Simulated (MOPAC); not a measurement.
MOPAC input (PM6):

```
PM6 1SCF UHF MS=0.5 GEO-OK AUX(PRECISION=9) THREADS=1
C2H3S

C     0.04738600 1   -0.73399500 1   -0.76077700 1
S    -0.05175900 1   -0.05642200 1    0.82248600 1
C    -0.02223300 1    0.71256600 1   -0.86933800 1
H     0.77601300 1   -1.44171800 1   -1.12765100 1
H     0.86305100 1    1.29896600 1   -1.09971000 1
H    -0.96183100 1    1.17407000 1   -1.15172400 1
```

Output:

```
 *******************************************************************************
 **                                                                           **
 **                              MOPAC v23.2.5                                **
 **                                                                           **
 *******************************************************************************
 ** MOPAC's Digital Object Identifier: https://doi.org/10.5281/zenodo.6511958 **
 **                                                                           **
 ** Please cite the open-source release paper for use of this MOPAC version:  **
 ** J. E. Moussa and J. J. P. Stewart (2026)                                  **
 ** MOPAC: An open-source semiempirical molecular orbital program             **
 ** J. Open Source Softw., 11(119), 8025, https://doi.org/10.21105/joss.08025 **
 *******************************************************************************

                              PM6 CALCULATION RESULTS

 *******************************************************************************
 *  PM6        - The PM6 Hamiltonian to be used
 *  GEO-OK     - OVERRIDE INTERATOMIC DISTANCE AND OTHER SAFETY CHECKS
 *  UHF        - UNRESTRICTED HARTREE-FOCK CALCULATION
 *  MS=        - IN MECI, MAGNETIC COMPONENT OF SPIN =  0.5
 *  1SCF       - DO 1 SCF AND THEN STOP
 *  AUX        - OUTPUT AUXILIARY INFORMATION
 *******************************************************************************
PM6 1SCF UHF MS=0.5 GEO-OK AUX(PRECISION=9) THREADS=1
 C2H3S

   ATOM   CHEMICAL          X               Y               Z
  NUMBER   SYMBOL      (ANGSTROMS)     (ANGSTROMS)     (ANGSTROMS)

     1       C          0.04738600  *  -0.73399500  *  -0.76077700  *
     2       S         -0.05175900  *  -0.05642200  *   0.82248600  *
     3       C         -0.02223300  *   0.71256600  *  -0.86933800  *
     4       H          0.77601300  *  -1.44171800  *  -1.12765100  *
     5       H          0.86305100  *   1.29896600  *  -1.09971000  *
     6       H         -0.96183100  *   1.17407000  *  -1.15172400  *

          CARTESIAN COORDINATES

    NO.       ATOM           X           Y           Z

     1         C          0.0474     -0.7340     -0.7608
     2         S         -0.0518     -0.0564      0.8225
     3         C         -0.0222      0.7126     -0.8693
     4         H          0.7760     -1.4417     -1.1277
     5         H          0.8631      1.2990     -1.0997
     6         H         -0.9618      1.1741     -1.1517

 General Reference for PM6:
 "Optimization of Parameters for Semiempirical Methods V: Modification of NDDO Approximations
 and Application to 70 Elements", J. J. P. Stewart, J. Mol. Mod., 13, 1173-1213 (2007)
 URL: https://link.springer.com/article/10.1007/s00894-007-0233-4

           Empirical Formula: C2 H3 S  =     6 atoms

      MOLECULAR POINT GROUP   :   C1

          UHF CALCULATION, NO. OF ALPHA ELECTRONS =    9
                           NO. OF BETA  ELECTRONS =    8

 -------------------------------------------------------------------------------
 PM6 1SCF UHF MS=0.5 GEO-OK AUX(PRECISION=9) THREADS=1
 C2H3S

     1SCF WAS SPECIFIED, SO BFGS WAS NOT USED
     SCF FIELD WAS ACHIEVED

                              PM6 CALCULATION
                                                       MOPAC v23.2.5 Linux

          FINAL HEAT OF FORMATION =         65.64575 KCAL/MOL =     274.66180 KJ/MOL

          COSMO AREA              =         91.43 SQUARE ANGSTROMS
          COSMO VOLUME            =         76.18 CUBIC ANGSTROMS

          IONIZATION POTENTIAL    =          8.942828 EV
          ALPHA SOMO LUMO (EV)    =         -8.943 -0.347
          BETA  SOMO LUMO (EV)    =         -9.486 -0.415
          NO. OF ALPHA ELECTRONS  =          9
          NO. OF BETA  ELECTRONS  =          8
          MOLECULAR WEIGHT        =         59.1057         POINT GROUP:  C1

          MOLECULAR DIMENSIONS (Angstroms)

            Atom       Atom       Distance
            H     6    H     4     3.14055
            S     2    H     5     2.44182
            H     4    S     2     1.27572

          SCF CALCULATIONS        =          1

   ATOM   CHEMICAL          X               Y               Z
  NUMBER   SYMBOL      (ANGSTROMS)     (ANGSTROMS)     (ANGSTROMS)

     1       C          0.04738600  *  -0.73399500  *  -0.76077700  *
     2       S         -0.05175900  *  -0.05642200  *   0.82248600  *
     3       C         -0.02223300  *   0.71256600  *  -0.86933800  *
     4       H          0.77601300  *  -1.44171800  *  -1.12765100  *
     5       H          0.86305100  *   1.29896600  *  -1.09971000  *
     6       H         -0.96183100  *   1.17407000  *  -1.15172400  *

                             CARTESIAN COORDINATES

   1    C        0.047386000    -0.733995000    -0.760777000
   2    S       -0.051759000    -0.056422000     0.822486000
   3    C       -0.022233000     0.712566000    -0.869338000
   4    H        0.776013000    -1.441718000    -1.127651000
   5    H        0.863051000     1.298966000    -1.099710000
   6    H       -0.961831000     1.174070000    -1.151724000

           Empirical Formula: C2 H3 S  =     6 atoms

      MOLECULAR POINT GROUP   :   C1

          ALPHA EIGENVALUES
 -31.91576 -22.96923 -20.58531 -16.15931 -15.02042 -12.10098 -11.56339 -10.69099
  -8.94283  -0.34706   0.16228   1.93621   2.26450   2.32058   2.42136   2.76052
   3.76295   5.11845   5.35715   5.65746

           BETA EIGENVALUES
 -31.67927 -22.78891 -20.18940 -15.80879 -14.76929 -11.76707 -11.39976  -9.48595
  -0.41520  -0.07738   0.44880   2.33368   2.36559   2.45448   2.57130   2.98414
   4.03441   5.20551   5.42153   5.79156

              NET ATOMIC CHARGES AND DIPOLE CONTRIBUTIONS

  ATOM NO.   TYPE          CHARGE      No. of ELECS.   s-Pop       p-Pop       d-Pop
    1          C          -0.161175        4.1612     1.18393     2.97725
    2          S          -0.091248        6.0912     1.95293     3.99840     0.13991
    3          C          -0.282915        4.2829     1.10842     3.17449
    4          H           0.179688        0.8203     0.82031
    5          H           0.174344        0.8257     0.82566
    6          H           0.181305        0.8187     0.81869
 DIPOLE           X         Y         Z       TOTAL
 POINT-CHG.     0.571     0.491    -1.487     1.667
 HYBRID         0.106     0.134     0.667     0.688
 SUM            0.677     0.625    -0.821     1.234

          ATOMIC ORBITAL ELECTRON POPULATIONS

     Atom    s        px        py        pz      x^2-y^2     xz        z^2       yz        xy
    1  C   1.18393   1.04659   0.99801   0.93265
    2  S   1.95293   1.88250   1.18118   0.93472   0.00739   0.02459   0.02828   0.07377   0.00589
    3  C   1.10842   1.16780   1.04676   0.95993
    4  H   0.82031
    5  H   0.82566
    6  H   0.81869

                    (SZ)    =    0.500000
                    (S**2)  =    0.770294

          ATOMIC ORBITAL SPIN POPULATIONS

    Atom   Total    s     px     py     pz   x^2-y^2  xz     z^2    yz     xy
         Atomic
    1  C  0.9441  0.079  0.657  0.118  0.091
    2  S  0.0971  0.003  0.090  0.003 -0.023  0.000  0.018  0.002  0.000  0.003
    3  C -0.0551 -0.006 -0.004 -0.025 -0.020
    4  H -0.0116 -0.012
    5  H  0.0158  0.016
    6  H  0.0097  0.010

 **********************
 *                    *
 * JOB ENDED NORMALLY *
 *                    *
 **********************

 == MOPAC DONE ==
```

The geometry given is a B3LYP-D3(BJ)/def2-TZVP minimum.
